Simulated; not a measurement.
Results of PBEsol (plane waves, PAW) for rutile GeO2.

Run with plane-wave cutoff 520 eV, 8×8×12 k mesh (along the axes of the cell as run), Fermi–Dirac smearing 0.01 eV, scalar-relativistic PAW data made under PBE.

Equation-of-state points:

```
V (Å³/atom)  E − E_lowest (meV/atom)
-----------  -----------------------
9.048                          11.46
9.236                           2.74
9.425                           0.00
9.613                           2.49
9.802                           9.49
```

**Question.** Estimate the bulk modulus and its pressure derivative from these points.

**Answer.** V0 = 9.425 Å³/atom, B0 = 221 GPa, B′ = 6.1 (fit to the energies at full precision).

Shape and atoms are relaxed at each volume.

Measured, for comparison: bulk modulus 251 GPa (room temperature, not corrected to a static lattice, from measured elastic constants; as tabulated in Sevik and Bulutay (2007), arXiv:cond-mat/0610176). Computed less measured: bulk modulus -12 %.

The computed numbers hold no vibrational or temperature effects.
